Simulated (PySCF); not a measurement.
PySCF input (TPSSh/def2-TZVPD):

```python
from pyscf import gto, scf, dft

mol = gto.M(
    atom='''
    C     0.00913574    0.00173503   -1.20562697
    C    -0.00077797   -0.00014775    0.10266711
    H     0.02818759    0.94008178   -1.73766571
    H    -0.00183081   -0.93507619   -1.74059173
    O    -0.00956292   -0.00181616    1.26200208
    ''',
    basis='def2-tzvpd',
    charge=0,
    spin=0,
    verbose=4,
)

mf = dft.RKS(mol, xc='tpssh').density_fit(auxbasis='def2-universal-jkfit')
mf.grids.level = 3
mf.conv_tol = 1e-9
mf.max_cycle = 100
mf.max_memory = 1500
mf.kernel()
if not mf.converged:
    mf = mf.newton()
    mf.kernel(mf.make_rdm1())
mf.analyze()
```

Output:

```
PySCF version 2.14.0

[INPUT] verbose = 4
[INPUT] num. atoms = 5
[INPUT] num. electrons = 22
[INPUT] charge = 0
[INPUT] spin (= nelec alpha-beta = 2S) = 0
[INPUT] symmetry False subgroup None
[INPUT] Mole.unit = angstrom
[INPUT] Symbol           X                Y                Z      unit          X                Y                Z       unit  Magmom
[INPUT]  1 C      0.009135740000   0.001735030000  -1.205626970000 AA    0.017264046545   0.003278731518  -2.278304781689 Bohr   0.0
[INPUT]  2 C     -0.000777970000  -0.000147750000   0.102667110000 AA   -0.001470150233  -0.000279207035   0.194012719901 Bohr   0.0
[INPUT]  3 H      0.028187590000   0.940081780000  -1.737665710000 AA    0.053266825212   1.776497098894  -3.283712287948 Bohr   0.0
[INPUT]  4 H     -0.001830810000  -0.935076190000  -1.740591730000 AA   -0.003459729486  -1.767037904702  -3.289241664383 Bohr   0.0
[INPUT]  5 O     -0.009562920000  -0.001816160000   1.262002080000 AA   -0.018071299751  -0.003432044998   2.384838299831 Bohr   0.0

nuclear repulsion = 58.6962399446735
number of shells = 50
number of NR pGTOs = 181
number of NR cGTOs = 132
basis = def2-tzvpd
ecp = {}

******** <class 'pyscf.df.df_jk.DFRKS'> ********
method = DFRKS
initial guess = minao
damping factor = 0
level_shift factor = 0
DIIS = <class 'pyscf.scf.diis.CDIIS'>
diis_start_cycle = 1
diis_space = 8
diis_damp = 0
SCF conv_tol = 1e-09
SCF conv_tol_grad = None
SCF max_cycles = 100
direct_scf = False
XC library pyscf.dft.libxc version 7.1.2
    S. Lehtola, C. Steigemann, M. J. T. Oliveira, and M. A. L. Marques,  SoftwareX 7, 1–5 (2018)
XC functionals = tpssh
    V. N. Staroverov, G. E. Scuseria, J. Tao, and J. P. Perdew,  J. Chem. Phys. 119, 12129 (2003)
radial grids:
    Treutler-Ahlrichs [JCP 102, 346 (1995); DOI:10.1063/1.469408] (M4) radial grids

becke partition: Becke, JCP 88, 2547 (1988); DOI:10.1063/1.454033
pruning grids: <function nwchem_prune>
grids dens level: 3
symmetrized grids: False
atomic radii adjust function: <function treutler_atomic_radii_adjust>
small_rho_cutoff = 0
Set gradient conv threshold to 3.16228e-05
Initial guess from minao.
tot grids = 61936
******** <class 'pyscf.df.df.DF'> ********
auxbasis = def2-universal-jkfit
init E= -153.02780511425
  HOMO = -0.282650145812244  LUMO = -0.100539036934119  gap/eV = 4.95550
cycle= 1 E= -152.581162691167  delta_E= 0.447  |g|= 0.687  |ddm|= 2.08
  HOMO = -0.165572032212815  LUMO = -0.0172400482790316  gap/eV = 4.03632
cycle= 2 E= -152.229993255009  delta_E= 0.351  |g|= 1.53  |ddm|= 1.02
  HOMO = -0.210697237075035  LUMO = -0.0483494045545676  gap/eV = 4.41771
[...]
cycle= 9 E= -152.669824662258  delta_E= -3.65e-10  |g|= 3.31e-06  |ddm|= 3.28e-05
  HOMO = -0.236091754419078  LUMO = -0.0555661893251695  gap/eV = 4.91235
Extra cycle  E= -152.669824662248  delta_E= 1.01e-11  |g|= 8.09e-06  |ddm|= 6.99e-06
converged SCF energy = -152.669824662248
**** SCF Summaries ****
Total Energy =                        -152.669824662248118
Nuclear Repulsion Energy =              58.696239944673451
One-electron Energy =                 -322.494549268983576
Two-electron Energy =                  111.128484662062036
Two-electron Coulomb Energy =          131.273985345263867
DFT Exchange-Correlation Energy =      -20.145500683201828
HOMO-LUMO gap [eV] =                     4.912350838248990
**** MO energy ****
MO #1   energy= -19.1196309493188  occ= 2
MO #2   energy= -10.230907831287   occ= 2
MO #3   energy= -10.1222273712685  occ= 2
MO #4   energy= -1.09778405157273  occ= 2
MO #5   energy= -0.761431853502256 occ= 2
MO #6   energy= -0.526506343188061 occ= 2
MO #7   energy= -0.474454759153902 occ= 2
MO #8   energy= -0.472456741345712 occ= 2
MO #9   energy= -0.436835432802443 occ= 2
MO #10  energy= -0.395872032935813 occ= 2
MO #11  energy= -0.236091754419078 occ= 2
MO #12  energy= -0.0555661893251695 occ= 0
MO #13  energy= 0.000342454676481196 occ= 0
MO #14  energy= 0.034710603576572  occ= 0
MO #15  energy= 0.0412388922140496 occ= 0
MO #16  energy= 0.0588506465061339 occ= 0
MO #17  energy= 0.0740568670943192 occ= 0
MO #18  energy= 0.0856659762087794 occ= 0
MO #19  energy= 0.106275390748198  occ= 0
MO #20  energy= 0.109815332328695  occ= 0
MO #21  energy= 0.146252709033619  occ= 0
MO #22  energy= 0.150155700778638  occ= 0
MO #23  energy= 0.171439552196427  occ= 0
MO #24  energy= 0.188967623487226  occ= 0
MO #25  energy= 0.224763655619431  occ= 0
MO #26  energy= 0.233295691966858  occ= 0
MO #27  energy= 0.247896063760929  occ= 0
MO #28  energy= 0.260781773741014  occ= 0
MO #29  energy= 0.28011651792678   occ= 0
MO #30  energy= 0.280837261319791  occ= 0
MO #31  energy= 0.285740931277714  occ= 0
MO #32  energy= 0.303422285210238  occ= 0
MO #33  energy= 0.323746139189138  occ= 0
MO #34  energy= 0.329443743758108  occ= 0
MO #35  energy= 0.33023345214016   occ= 0
MO #36  energy= 0.368106751256406  occ= 0
MO #37  energy= 0.391382751849932  occ= 0
MO #38  energy= 0.393566056567677  occ= 0
MO #39  energy= 0.403704900891222  occ= 0
MO #40  energy= 0.428757203236369  occ= 0
MO #41  energy= 0.43505385643672   occ= 0
MO #42  energy= 0.506204387006712  occ= 0
MO #43  energy= 0.518522973920412  occ= 0
MO #44  energy= 0.533034020694808  occ= 0
MO #45  energy= 0.535979549932311  occ= 0
MO #46  energy= 0.5452763779625    occ= 0
MO #47  energy= 0.560187944053654  occ= 0
MO #48  energy= 0.593716182724364  occ= 0
MO #49  energy= 0.635222134868083  occ= 0
MO #50  energy= 0.648249842743494  occ= 0
MO #51  energy= 0.690023018914126  occ= 0
MO #52  energy= 0.699083092544636  occ= 0
MO #53  energy= 0.719117515643259  occ= 0
MO #54  energy= 0.78238065123475   occ= 0
MO #55  energy= 0.808865074785437  occ= 0
MO #56  energy= 0.836128114667293  occ= 0
MO #57  energy= 0.877256469288181  occ= 0
MO #58  energy= 0.886195354268146  occ= 0
MO #59  energy= 0.922060436319044  occ= 0
MO #60  energy= 0.924131839327598  occ= 0
MO #61  energy= 0.960527682462221  occ= 0
MO #62  energy= 1.0526048919137    occ= 0
MO #63  energy= 1.10760099555516   occ= 0
MO #64  energy= 1.12385330551475   occ= 0
MO #65  energy= 1.29320933947217   occ= 0
MO #66  energy= 1.3001894698424    occ= 0
MO #67  energy= 1.30595780651192   occ= 0
MO #68  energy= 1.50231343344798   occ= 0
MO #69  energy= 1.53039692139342   occ= 0
MO #70  energy= 1.59350468217217   occ= 0
MO #71  energy= 1.72356457906716   occ= 0
MO #72  energy= 1.73690328603432   occ= 0
MO #73  energy= 1.75688901251444   occ= 0
MO #74  energy= 1.78196010634656   occ= 0
MO #75  energy= 1.8362481115178    occ= 0
MO #76  energy= 1.88746955559455   occ= 0
MO #77  energy= 1.89181838223098   occ= 0
MO #78  energy= 1.96122921411739   occ= 0
MO #79  energy= 2.02195617050772   occ= 0
MO #80  energy= 2.05228302478421   occ= 0
MO #81  energy= 2.24044644037564   occ= 0
MO #82  energy= 2.24179815038638   occ= 0
MO #83  energy= 2.34624627159622   occ= 0
MO #84  energy= 2.35888961022243   occ= 0
MO #85  energy= 2.42590933781058   occ= 0
MO #86  energy= 2.58692769038113   occ= 0
MO #87  energy= 2.59638179018332   occ= 0
MO #88  energy= 2.61978776479548   occ= 0
MO #89  energy= 2.63180647000291   occ= 0
MO #90  energy= 2.73544400844308   occ= 0
MO #91  energy= 2.75474995610373   occ= 0
MO #92  energy= 2.80504726613617   occ= 0
MO #93  energy= 2.81638952585278   occ= 0
MO #94  energy= 2.96886028192338   occ= 0
MO #95  energy= 3.00833477108284   occ= 0
MO #96  energy= 3.02825761368884   occ= 0
MO #97  energy= 3.05670931024695   occ= 0
MO #98  energy= 3.14081726663368   occ= 0
MO #99  energy= 3.16127592637848   occ= 0
MO #100 energy= 3.19021794321096   occ= 0
MO #101 energy= 3.21671786440026   occ= 0
MO #102 energy= 3.23563093781735   occ= 0
MO #103 energy= 3.26445732752582   occ= 0
MO #104 energy= 3.3235159588593    occ= 0
MO #105 energy= 3.3351336765405    occ= 0
MO #106 energy= 3.62722009678647   occ= 0
MO #107 energy= 3.75487265545067   occ= 0
[...]
```
